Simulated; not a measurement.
SnTe:
```cif
data_SnTe
_chemical_formula_sum 'Te1 Sn1'
_space_group_name_H-M_alt 'P 1'
_space_group_IT_number 1
_cell_length_a 4.44654
_cell_length_b 4.44654
_cell_length_c 4.44654
_cell_angle_alpha 60.000
_cell_angle_beta 60.000
_cell_angle_gamma 60.000
loop_
_space_group_symop_operation_xyz
  'x, y, z'
loop_
_atom_site_label
_atom_site_type_symbol
_atom_site_fract_x
_atom_site_fract_y
_atom_site_fract_z
_atom_site_occupancy
Te1 Te 0.00000 0.00000 0.00000 1
Sn1 Sn 0.50000 0.50000 0.50000 1
```

This is the PBEsol-relaxed structure.

Problem. All from plane-wave PAW PBEsol, unless another level is named. Estimate the bulk modulus (Birch–Murnaghan fit).

Solution. 47.2 GPa.

Problem. And the elastic constants (relaxed ions, GPa)?

Solution. C11 = 136, C12 = 2.6, C44 = 15.7.

Space group Fm-3m (rock salt). Symmetry was held in the PBEsol relaxation. The measured gap is 0.30 eV (bulk gap, ARPES or transport; rounded; 0 K or low temperature; 4 K; as given in Yoichi Ando, Journal of the Physical Society of Japan (2013), arXiv:1304.5693), which this level misses. As this level gives no gap, shear constants depend on the k-mesh and smearing (Fermi–Dirac, 0.1 eV here). Scalar-relativistic: spin–orbit coupling is off unless named, which matters more the heavier the elements.

Potentials: the later of the program's two PAW sets.
